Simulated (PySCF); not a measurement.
## Isomers of C3H7F: computed energies against enthalpies of formation

**Experimental background.**

CRC Handbook of Chemistry and Physics lists, for the gas at 298.15 K: enthalpy of formation of `CC(C)F` -293.5 kJ/mol; enthalpy of formation of `CCCF` (1-fluoropropane) -285.9 kJ/mol.

How close the calculation comes is told at the end.

Differences of these values give the isomerisation enthalpies. Geometries: PBE0-D3(BJ)/def2-SVP; runs in PySCF, gas phase, with a dispersion term only where the level names one. Total electronic energies (Eh):

```json
{"SMILES": "CC(C)F", "PBE0-D3(BJ)/def2-SVP": "-217.97858"}
{"SMILES": "CCCF", "PBE0-D3(BJ)/def2-SVP": "-217.97138"}
```

Geometry of `CC(C)F` (Å):
```
atom  x, y, z in Å
C1    -1.2829   -0.3509    0.0760
C2    -0.1487    0.5692   -0.3132
C3     1.2222   -0.0468   -0.1516
F4    -0.2150    1.7061    0.4768
H5    -1.1628   -0.6889    1.1167
H6    -1.3087   -1.2366   -0.5758
H7    -2.2469    0.1714   -0.0087
H8    -0.2845    0.9027   -1.3587
H9     1.3721   -0.3820    0.8863
H10    1.3417   -0.9146   -0.8173
H11    2.0037    0.6873   -0.3949
```

Geometry of `CCCF` (Å):
```
atom  x, y, z in Å
C1    -1.1504    0.0397    0.6079
C2    -0.0667   -0.5152   -0.3016
C3     1.1611    0.3647   -0.3441
F4     2.1098   -0.1701   -1.1799
H5    -0.7938    0.1473    1.6450
H6    -2.0290   -0.6211    0.6286
H7    -1.4920    1.0319    0.2714
H8     0.2387   -1.5216    0.0301
H9    -0.4473   -0.6284   -1.3302
H10    1.6021    0.4707    0.6639
H11    0.9055    1.3766   -0.7080
```

Zero-point and thermal terms are left out, so the computed numbers are electronic energies.

**Comparison with experiment**

Relative to `CC(C)F`, the lowest by measurement, in kJ/mol (measured: enthalpies at 298.15 K; computed: electronic energies):

```tsv
SMILES	measured	PBE0-D3(BJ)/def2-SVP
CC(C)F	0.0	0.0
CCCF	7.6	18.9
```

Measured values: -293.5 kJ/mol (298.15 K; CRC Handbook of Chemistry and Physics) for the first row; the others come from the same table. Unsigned miss: PBE0-D3(BJ)/def2-SVP 11.3 kJ/mol. One conformer stands for `CCCF`, not necessarily the lowest, while the measurement averages over conformers. Where a level misses, the cause wasn't examined.

Run times: of two timed runs behind this (PBE0-D3(BJ)/def2-SVP geometry optimisation; inputs of 11 atoms), the shorter took 15 s of wall time and the longer 19 s, on one thread of Arm Neoverse N1 or Arm Neoverse V1. The hosts were shared with other jobs.
